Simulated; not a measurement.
In PBE in a plane-wave PAW code, KTaO$_{3}$ in the cubic perovskite structure (Pm-3m) relaxes to a = 4.024 Å. K has 12 nearest neighbours from 2.85 Å (cuboctahedral); Ta has 6 nearest neighbours from 2.01 Å (octahedral). Against the elements it lies at -2.64 eV/atom, with no fitted shifts.

It is gapped at this level: 2.16 eV (indirect). The valence maximum lies at R and the conduction minimum at Γ. HSE06 on the same cell gives 3.49 eV. Gap from PBE with spin–orbit coupling: 2.02 eV.

An equation-of-state fit gives a bulk modulus of 1880 kbar. The relaxed-ion elastic constants in GPa are C11 = 415, C12 = 75.1, C44 = 98.5. The elastic constants imply a Debye temperature near 594 K. Perturbation theory gives ε∞ = 5.41. Born charges are K +1.15, Ta +8.74, O -3.30 e. The phonon dispersion is unstable, down to 88i cm⁻¹. Without the LO–TO term the highest mode at Γ lies at 62.4 meV. Bader charges are K +0.82, Ta +2.91, O -1.24 e.

Measured, for comparison: gap (eV) 3.64 [indirect; temperature not stated; as given in Burak Himmetoglu, Anderson Janotti, Journal of Physics Condensed Matter (2016), arXiv:1601.06205] against 2.16 (2.02 with spin–orbit coupling); HSE06 3.49; B₀ (GPa) 220 [temperature not stated; as given in S. Tinte, M. G. Stachiotti, C. O. Rodriguez et al., Physical review. B, Condensed matter (1998), arXiv:cond-mat/9809379] against 188; ε∞ 4.59 [room temperature; 300 K; as given in Yoshimasa Fujii, Tunetaro Sakudo, Journal of the Physical Society of Japan (1976), doi:10.1143/jpsj.41.888] against 5.41. The calculation is for a static lattice.

Symmetry was held in the PBE relaxation. No spin polarisation was allowed. The references are the lowest solids computed at this level, not always the standard phases (solids in place of the gases). Spin–orbit coupling is left out wherever it is not named.

Potentials: the later of the program's two PAW sets.
